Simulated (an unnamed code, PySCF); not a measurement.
Molecule: o=c=s, COS, charge 0, multiplicity 1. SMILES: O=C=S
Geometry: optimised at B3LYP-D3(BJ)/def2-TZVP (unnamed code).

PBE/6-31G* beside other levels, property by property. Conventions: no spin-orbit coupling; 6-31G* and kin with 6d, 5d where marked; UHF or UKS for open shells; dispersion terms only where a functional's name holds one; valence correlation only; non-relativistic; atomisation electronic, to ground-state atoms. CBS(X,Y): correlation extrapolated as X^-3; Hartree-Fock from the larger set. First-principles rows: single points at B3LYP-D3(BJ) geometries (unnamed code), with unscaled harmonic terms from B3LYP/6-31G* at its own minima, enthalpies of formation by atomisation with measured atoms.

Measured values: G2/97 table in ASE (Curtiss et al.); they hold spin-orbit and core effects, anharmonicity. Coupled cluster (unnamed code) is a level with limits of its own, used here on species with T1 under 0.025 (0.045 for open shells) and stable references: CCSD(T)/CBS(cc-pV(T+d)Z,cc-pV(Q+d)Z).

```json
[
 {"property": "proton affinity at S (heteroatom site), enthalpy at 298 K, to O=C=[SH+] (kcal/mol)", "PBE/6-31G* (unnamed code)": "144.2", "BP86/def2-SVP (PySCF)": "145.7", "M06-2X/def2-TZVPD (PySCF)": "146.8", "wB97M-V/def2-TZVPD (unnamed code)": "147.7", "to compare with": "149.6 coupled cluster"},
 {"property": "enthalpy of formation at 298 K (kcal/mol)", "PBE/6-31G* (unnamed code)": "-55.8", "BP86/def2-SVP (PySCF)": "-58.9", "M06-2X/def2-TZVPD (PySCF)": "-36.0", "wB97M-V/def2-TZVPD (unnamed code)": "-36.8", "to compare with": "-33.1 measured"},
 {"property": "atomisation energy (kcal/mol)", "PBE/6-31G* (unnamed code)": "356.3", "BP86/def2-SVP (PySCF)": "359.4", "M06-2X/def2-TZVPD (PySCF)": "336.4", "wB97M-V/def2-TZVPD (unnamed code)": "337.2", "to compare with": "333.8 coupled cluster"}
]
```

As the rows show:
- proton affinity at S (heteroatom site), enthalpy at 298 K, to O=C=[SH+]: PBE/6-31G* lies 5.4 kcal/mol below coupled cluster.
- enthalpy of formation at 298 K: PBE/6-31G* lies 22.7 kcal/mol below the measured value.
- atomisation energy: PBE/6-31G* lies 22.5 kcal/mol above coupled cluster.

The properties are those with a value to compare with, at most eight drawn at random. No case is left out for the size of its miss. Left out are saddle points of the reference geometry, anions that the best level run finds unbound, excited spin states, species near biochemistry, cases with under five habitual levels, runs that failed or whose electronic state is in doubt, and table entries that another table contradicts.
